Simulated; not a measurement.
# SiH₂F₂: a spread of methods and bases

How do the results and run time of SiH₂F₂ respond when the settings are drawn wide?

Method: the settings change from run to run; program: unnamed code, Gaussian basis.

## Step 1: The relaxed structure

The geometry comes from an earlier relaxation with PBE0-D4 in a triple-zeta def2 set; it is a stationary point.

SMILES `F[SiH2]F`, 5 atoms, charge 0, spin multiplicity 1.

Atoms are counted from 1 here; the program's logs count them from 0.

Bond lengths: F1–Si2 1.586 Å, Si2–F3 1.586 Å, Si2–H4 1.474 Å, Si2–H5 1.474 Å. Angles: F1–Si2–F3 108.0°, F1–Si2–H4 108.5°, F1–Si2–H5 108.5°, F3–Si2–H4 108.5°, F3–Si2–H5 108.5°, H4–Si2–H5 114.6°.

Coordinates:

```mol
F2H2Si
  3D, bonds by distance, orders not assigned

  5  4  0  0  0  0  0  0  0  0999 V2000
   -1.0696    0.5237    0.9719 F   0  0
    0.0048   -0.0153   -0.0622 Si  0  0
    1.2574   -0.5354    0.7591 F   0  0
   -0.5802   -1.1533   -0.7947 H   0  0
    0.4374    1.1067   -0.9154 H   0  0
  1  2  8  0
  2  3  8  0
  2  4  8  0
  2  5  8  0
M  END
```

## Step 2: B97/def2-TZVPP

Set apart from the defaults: charge -1, multiplicity 2, atoms shaken by 0.15 Å, a point charge of 1.00 e beside it, high accuracy.

Contents of in.yaml:

```yaml
crystal:
  periodic: [false, false, false]
  atoms:
    - {symbol: F, position_ang: [-1.053161, 0.484429, 1.077147]}
    - {symbol: Si, position_ang: [-0.096116, 0.138710, 0.106690]}
    - {symbol: F, position_ang: [1.129637, -0.516013, 0.794016]}
    - {symbol: H, position_ang: [-0.578844, -1.369280, -0.920005]}
    - {symbol: H, position_ang: [0.253472, 1.048286, -0.877536]}
basis:
  gaussian: {orbitals: def2-TZVPP, point_charges: [{charge: 1.00, position_ang: [4.114, 0.762, -0.158]}]}
total_charge: -1
magnetization: {spin_polarized: true, initial_magnetization: 1}
hamiltonian: {xc: {name: B97}}
accuracy: high
output: {forces: true}
```

On the command line:

```
$ dft run in.yaml --threads 4 --pin off --events-out ev --progress --plain --max-ram 10444MiB
```

Log:

```text
Functional definition: B97
  name "B97"
  cite "Becke, J. Chem. Phys. 107, 8554 (1997) doi:10.1063/1.475007"
  parameter cx = 0.1943
  parameter cx0 = 0.8094
  parameter cx1 = 0.5073
  parameter cx2 = 0.7481
  parameter css0 = 0.1737
  parameter css1 = 2.3487
  parameter css2 = -2.4868
  parameter cos0 = 0.9454
  parameter cos1 = 0.7471
  parameter cos2 = -4.5961
  exchange = spin_sum(e_x_unif_s*poly(b97_u_x, cx0, cx1, cx2)) + cx*exact_x
  correlation = spin_sum(e_c_pw_same_spin*poly(b97_u_same, css0, css1, css2))
      + integral(e_c_pw_opposite_spin*poly(b97_u_opposite, cos0, cos1, cos2))
2172 factors; integrals over basis functions are off by at most 3.3e-9 eV
mean field evaluation 1: about -13344.7206 eV, gradient 1.8e1 eV
mean field evaluation 2: about -13344.6451 eV, gradient 2.3e1 eV
mean field evaluation 4: about -13346.4622 eV, gradient 1.1e0 eV
mean field evaluation 8: about -13346.6055 eV, gradient 1.8e-1 eV
mean field evaluation 16: about -13346.6064 eV, gradient 9.7e-3 eV
mean field evaluation 32: about -13346.6064 eV, gradient 1.9e-6 eV
mean field -13346.60638965 eV, -490.4787381649 hartree, gradient 3.3e-8 eV, S^2 0.751325; 3 other end points of the search recorded, 0 dependent functions left out
the calculation of the forces begins
reference -13346.60639298 eV, -490.4787382874 hartree; 18, 17 occupied and 114, 115 virtual orbitals, 2172 factors
Total energy: -13346.60639298 eV, -490.4787382874 hartree
Atom 0 at    -1.053161     0.484429     1.077147 Å, force    -7.734356     2.868309     8.317920 eV/Å
Atom 1 at    -0.096116     0.138710     0.106690 Å, force     5.850649    -4.622853   -10.827315 eV/Å
Atom 2 at     1.129637    -0.516013     0.794016 Å, force     2.404104    -1.635028     1.909029 eV/Å
Atom 3 at    -0.578844    -1.369280    -0.920005 Å, force     0.599725     1.821201     1.664035 eV/Å
Atom 4 at     0.253472     1.048286    -0.877536 Å, force     0.026891     1.765929    -1.220045 eV/Å
Dipole moment:    -0.580492     0.111837     0.506865 e Å
```

It took 21 s on 4 threads of Arm Neoverse V2, shared host; peak memory 0.84 GiB.

Largest force 13.147 eV/Å, ⟨S²⟩ 0.751.

## Step 3: HSE06/def2-mTZVP

Options: unrestricted orbitals, D3(BJ) dispersion.

Contents of in.yaml:

```yaml
crystal:
  periodic: [false, false, false]
  atoms:
    - {symbol: F, position_ang: [-1.069589, 0.523735, 0.971905]}
    - {symbol: Si, position_ang: [0.004779, -0.015268, -0.062200]}
    - {symbol: F, position_ang: [1.257379, -0.535404, 0.759150]}
    - {symbol: H, position_ang: [-0.580194, -1.153333, -0.794711]}
    - {symbol: H, position_ang: [0.437426, 1.106671, -0.915443]}
basis:
  gaussian: {orbitals: def2-mTZVP}
magnetization: {spin_polarized: true, initial_magnetization: 0}
hamiltonian: {xc: {name: HSE06}, dispersion: d3bj}
output: {forces: true}
```

The command is unchanged.

Log:

```text
Functional definition: HSE06
  name "HSE06"
  cite "Heyd, Scuseria & Ernzerhof, J. Chem. Phys. 118, 8207 (2003) doi:10.1063/1.1564060"
  cite "Krukau, Vydrov, Izmaylov & Scuseria, J. Chem. Phys. 125, 224106 (2006) doi:10.1063/1.2404663"
  cite "Heyd & Scuseria, J. Chem. Phys. 120, 7274 (2004) doi:10.1063/1.1668634"
  cite "Ernzerhof & Perdew, J. Chem. Phys. 109, 3313 (1998) doi:10.1063/1.476928"
  cite "Perdew, Burke & Ernzerhof, Phys. Rev. Lett. 77, 3865 (1996) doi:10.1103/PhysRevLett.77.3865"
  parent pbe
  parameter a = 0.25
  parameter omega = 0.11/bohr
  # The whole range is PBE's own exchange, as in plane waves. The composition of these papers is wPBEh.
  exchange = pbe_x - a*pbe_x_sr(omega) + a*exact_x_sr(omega)
  correlation = pbe_c
549 factors; integrals over basis functions are off by at most 9.9e-4 eV
67 factors; integrals over basis functions are off by at most 4.5e-7 eV
mean field evaluation 1: about -13338.1383 eV, gradient 3.0e1 eV
mean field evaluation 2: about -13334.5431 eV, gradient 4.7e1 eV
mean field evaluation 4: about -13340.4643 eV, gradient 2.5e-1 eV
mean field evaluation 8: about -13340.5037 eV, gradient 1.0e-2 eV
mean field -13340.50371342 eV, -490.2544689500 hartree, gradient 2.5e-5 eV, S^2 0.000000; 0 other end points of the search recorded, 0 dependent functions left out
the calculation of the forces begins
reference -13340.50374366 eV, -490.2544700613 hartree; 17, 17 occupied and 49, 49 virtual orbitals, 549 factors
Total energy: -13340.53755771 eV, -490.2557127048 hartree
Atom 0 at    -1.069589     0.523735     0.971905 Å, force    -0.208233     0.104142     0.194307 eV/Å
Atom 1 at     0.004779    -0.015268    -0.062200 Å, force    -0.033480    -0.003544    -0.348540 eV/Å
Atom 2 at     1.257379    -0.535404     0.759150 Å, force     0.241611    -0.100608     0.153177 eV/Å
Atom 3 at    -0.580194    -1.153333    -0.794711 Å, force     0.005728     0.012614    -0.000146 eV/Å
Atom 4 at     0.437426     1.106671    -0.915443 Å, force    -0.005627    -0.012603     0.001201 eV/Å
Dipole moment:    -0.032673    -0.003459    -0.340136 e Å
```

Wall time 0.75 s (4 threads of Arm Neoverse V2, shared host).

Largest force 0.350 eV/Å, dipole 1.64 D, ⟨S²⟩ 0.000.

## Step 4: RPBE/def2-TZVP

Edit in.yaml of step 3 so:

```diff
@@ -9,5 +9,3 @@
 basis:
-  gaussian: {orbitals: def2-mTZVP}
-magnetization: {spin_polarized: true, initial_magnetization: 0}
-hamiltonian: {xc: {name: HSE06}, dispersion: d3bj}
-output: {forces: true}
+  gaussian: {orbitals: def2-TZVP}
+hamiltonian: {xc: {name: RPBE}}
```

The command is unchanged.

Log:

```text
Functional definition: RPBE
  name "RPBE"
  cite "Hammer, Hansen & Nørskov, Phys. Rev. B 59, 7413 (1999) doi:10.1103/PhysRevB.59.7413"
  cite "Perdew, Burke & Ernzerhof, Phys. Rev. Lett. 77, 3865 (1996) doi:10.1103/PhysRevLett.77.3865"
  parameter kappa = 0.804
  parameter beta = 0.06672455060314922
  exchange = rpbe_x(kappa = kappa, mu = beta*pi^2/3)
  correlation = pbe_c(beta = beta)
652 factors; their error is unknown
mean field evaluation 1: about -13345.5203 eV, gradient 4.6e1 eV
mean field evaluation 2: about -13337.0932 eV, gradient 9.1e1 eV
mean field evaluation 4: about -13348.3987 eV, gradient 8.8e-1 eV
mean field evaluation 8: about -13348.3923 eV, gradient 1.9e-2 eV
mean field -13348.39229582 eV, -490.5443690062 hartree, gradient 3.5e-5 eV, S^2 0.000000; 0 other end points of the search recorded, 0 dependent functions left out
reference -13348.39232658 eV, -490.5443701365 hartree; 17, 17 occupied and 94, 94 virtual orbitals, 652 factors
Total energy: -13348.39232658 eV, -490.5443701365 hartree
```

Wall time 0.4 s (4 threads of Arm Neoverse V2, shared host).

## Step 5: HSE06/cc-pVTZ-DK

Set apart from the defaults: charge +1, multiplicity 2, D3(BJ) with three-body dispersion.

Edit in.yaml of step 4 so:

```diff
@@ -9,3 +9,6 @@
 basis:
-  gaussian: {orbitals: def2-TZVP}
-hamiltonian: {xc: {name: RPBE}}
+  gaussian: {orbitals: cc-pVTZ-DK}
+total_charge: 1
+magnetization: {spin_polarized: true, initial_magnetization: 1}
+hamiltonian: {xc: {name: HSE06}, dispersion: d3bjatm}
+output: {forces: true}
```

Same command.

Log:

```text
Functional definition: HSE06
  name "HSE06"
  cite "Heyd, Scuseria & Ernzerhof, J. Chem. Phys. 118, 8207 (2003) doi:10.1063/1.1564060"
  cite "Krukau, Vydrov, Izmaylov & Scuseria, J. Chem. Phys. 125, 224106 (2006) doi:10.1063/1.2404663"
  cite "Heyd & Scuseria, J. Chem. Phys. 120, 7274 (2004) doi:10.1063/1.1668634"
  cite "Ernzerhof & Perdew, J. Chem. Phys. 109, 3313 (1998) doi:10.1063/1.476928"
  cite "Perdew, Burke & Ernzerhof, Phys. Rev. Lett. 77, 3865 (1996) doi:10.1103/PhysRevLett.77.3865"
  parent pbe
  parameter a = 0.25
  parameter omega = 0.11/bohr
  # The whole range is PBE's own exchange, as in plane waves. The composition of these papers is wPBEh.
  exchange = pbe_x - a*pbe_x_sr(omega) + a*exact_x_sr(omega)
  correlation = pbe_c
697 factors; their error is unknown
60 factors; integrals over basis functions are off by at most 6.3e-7 eV
mean field evaluation 1: about -13336.7667 eV, gradient 6.7e1 eV
mean field evaluation 2: about -13272.1079 eV, gradient 1.5e2 eV
mean field evaluation 4: about -13349.2569 eV, gradient 5.2e0 eV
mean field evaluation 8: about -13349.3580 eV, gradient 4.7e-2 eV
mean field evaluation 16: about -13349.3852 eV, gradient 4.1e-5 eV
mean field -13349.38523472 eV, -490.5808588375 hartree, gradient 4.1e-5 eV, S^2 0.761318; 0 other end points of the search recorded, 0 dependent functions left out
the calculation of the forces begins
reference -13349.38526140 eV, -490.5808598183 hartree; 17, 16 occupied and 105, 106 virtual orbitals, 697 factors
Total energy: -13349.41904818 eV, -490.5821014594 hartree
Relativity: scalar
Atom 0 at    -1.069589     0.523735     0.971905 Å, force     0.424043    -0.246867    -1.046989 eV/Å
Atom 1 at     0.004779    -0.015268    -0.062200 Å, force     0.421249     0.044593     4.385336 eV/Å
Atom 2 at     1.257379    -0.535404     0.759150 Å, force    -0.616053     0.226541    -0.951893 eV/Å
Atom 3 at    -0.580194    -1.153333    -0.794711 Å, force    -0.566337    -1.015340    -1.139634 eV/Å
Atom 4 at     0.437426     1.106671    -0.915443 Å, force     0.337098     0.991073    -1.246819 eV/Å
Dipole moment:    -0.090637    -0.009595    -0.943561 e Å
```

Wall time 1.2 s (4 threads of Arm Neoverse V2, shared host).

Largest force 4.406 eV/Å, ⟨S²⟩ 0.761.

## Step 6: revPBE0/6-31G

Set apart from the defaults: unrestricted orbitals, D3(BJ) with three-body dispersion.

Edit in.yaml of step 5 so:

```diff
@@ -9,6 +9,5 @@
 basis:
-  gaussian: {orbitals: cc-pVTZ-DK}
-total_charge: 1
-magnetization: {spin_polarized: true, initial_magnetization: 1}
-hamiltonian: {xc: {name: HSE06}, dispersion: d3bjatm}
+  gaussian: {orbitals: 6-31G}
+magnetization: {spin_polarized: true, initial_magnetization: 0}
+hamiltonian: {xc: {name: revPBE0}, dispersion: d3bjatm}
 output: {forces: true}
```

Same command.

Log:

```text
Functional definition: revPBE0
  name "revPBE0"
  cite "Zhang & Yang, Phys. Rev. Lett. 80, 890 (1998) doi:10.1103/PhysRevLett.80.890"
  cite "Adamo & Barone, J. Chem. Phys. 110, 6158 (1999) doi:10.1063/1.478522"
  cite "Perdew, Burke & Ernzerhof, Phys. Rev. Lett. 77, 3865 (1996) doi:10.1103/PhysRevLett.77.3865"
  parameter a = 0.25
  parameter kappa = 1.245
  parameter beta = 0.06672455060314922
  exchange = (1 - a)*pbe_x(kappa = kappa, mu = beta*pi^2/3) + a*exact_x
  correlation = pbe_c(beta = beta)
354 factors; integrals over basis functions are off by at most 1.5e-4 eV
mean field evaluation 1: about -13336.4561 eV, gradient 2.8e1 eV
mean field evaluation 2: about -13334.0676 eV, gradient 4.0e1 eV
mean field evaluation 4: about -13338.8300 eV, gradient 7.4e-1 eV
mean field evaluation 8: about -13338.9115 eV, gradient 2.2e-2 eV
mean field -13338.91147743 eV, -490.1959553567 hartree, gradient 8.7e-5 eV, S^2 0.000000; 0 other end points of the search recorded, 0 dependent functions left out
the calculation of the forces begins
reference -13338.91150695 eV, -490.1959564415 hartree; 17, 17 occupied and 18, 18 virtual orbitals, 354 factors
Total energy: -13339.03729311 eV, -490.2005789974 hartree
Atom 0 at    -1.069589     0.523735     0.971905 Å, force    -2.643809     1.325119     2.521110 eV/Å
Atom 1 at     0.004779    -0.015268    -0.062200 Å, force    -0.390746    -0.041364    -4.067792 eV/Å
Atom 2 at     1.257379    -0.535404     0.759150 Å, force     3.077906    -1.279166     1.997972 eV/Å
Atom 3 at    -0.580194    -1.153333    -0.794711 Å, force    -0.147386    -0.281482    -0.210730 eV/Å
Atom 4 at     0.437426     1.106671    -0.915443 Å, force     0.104036     0.276893    -0.240560 eV/Å
Dipole moment:    -0.046428    -0.004915    -0.483326 e Å
```

Wall time 0.4 s (4 threads of Arm Neoverse V2, shared host).

Largest force 4.087 eV/Å, dipole 2.33 D, ⟨S²⟩ 0.000.

(Continued in part 2 of 2.)
